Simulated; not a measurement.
Lattice thermal conductivity (direction average) of KI (rock salt, Fm-3m) from the linearised phonon Boltzmann equation (three-phonon plus isotope scattering), PBEsol density-functional theory (plane waves, PAW); third-order constants from a 54-atom supercell out to 7.4 Å, harmonic mesh 3×3×3, k mesh 6×6×6, scattering mesh 13×13×13. Spin-orbit coupling is not included. Unless called populations, κ holds the coherence term between modes besides the Boltzmann populations.

| T (K) | κ (W/m/K) |
|---|---|
| 200 | 3.35 |
| 250 | 2.67 |
| 300 | 2.23 |
| 400 | 1.69 |
| 500 | 1.36 |
| 600 | ? |

Fit a power law y = A x^b to κ (y) against T (x) over the rows shown, predict the withheld row, and say how far to trust it.

With u = ln x and v = ln y, the means are 5.746 and 0.7651, Σ(u−ū)(v−v̄) = -0.5224 and Σ(u−ū)² = 0.5325, so the slope is -0.981 and the intercept 6.403. The largest residual of the fit is 0.016. At x = 600 it predicts 1.13; the computed value is 1.15, so the extrapolation misses by -0.02 (-1.3 %). The form of the fit is imposed, not derived, and one withheld row is a single test of it.

Computed at 300 K against measurement: lattice thermal conductivity 2.23 computed, 2.60 measured W/(m K) (-14 %; Cormac Toher, Corey Oses, Jose J. Plata et al., Physical Review Materials (2017), arXiv:1611.05714).  

Four-phonon, boundary and defect scattering are left out; adding them would lower the computed value.

No phase change or melting is allowed for: the numbers belong to this structure as given.

The PAW data sets were generated under PBE and serve the other functionals too.

The program is a code for electronic structure.
